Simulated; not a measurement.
For anti-La2O3-type Mg3Sb2, PBE-D4 (PAW) gives:

```
Item                                    Result
------------------------------  --------------
equilibrium lattice constant a         4.536 Å
lattice parameter c                    7.168 Å
enthalpy of formation           -0.418 eV/atom
```

**Question.** What does r²SCAN (plane waves, PAW) give for the same quantities?

**Answer.** 
- lattice constant a: 4.567 Å (rises by 0.7 %)
- lattice parameter c: 7.246 Å (grows by 1.1 %)
- formation enthalpy: -0.496 eV/atom (moves by -0.078 eV/atom)

For comparison: lattice constant a 4.562 Å (measured, 299 K, not corrected to a static lattice; as tabulated in arXiv:1807.00599); lattice parameter c 7.229 Å (measured, 299 K, not corrected to a static lattice; as tabulated in arXiv:1807.00599); formation enthalpy -0.49 eV/atom (measured, 298 K, no zero-point or thermal correction, sources range from -0.622 to -0.490; as tabulated in Zhang et al. (2018), doi:10.1038/s41524-018-0065-z).

Changes are worked out from the printed values.

Unless a cell is named, each level is at its own relaxed cell (PBE-D4 25.54, r²SCAN 26.18 Å³/atom). The PBE-D4 run warned that a distance in the relaxed geometry lies near a switch of the dispersion term, which can move the cell.

Levels without +SOC leave out spin–orbit coupling, which shifts energies and cells of such heavy elements.

The program's density-functional and Hartree–Fock values are scalar-relativistic unless marked +SOC, with PAW data made under PBE.
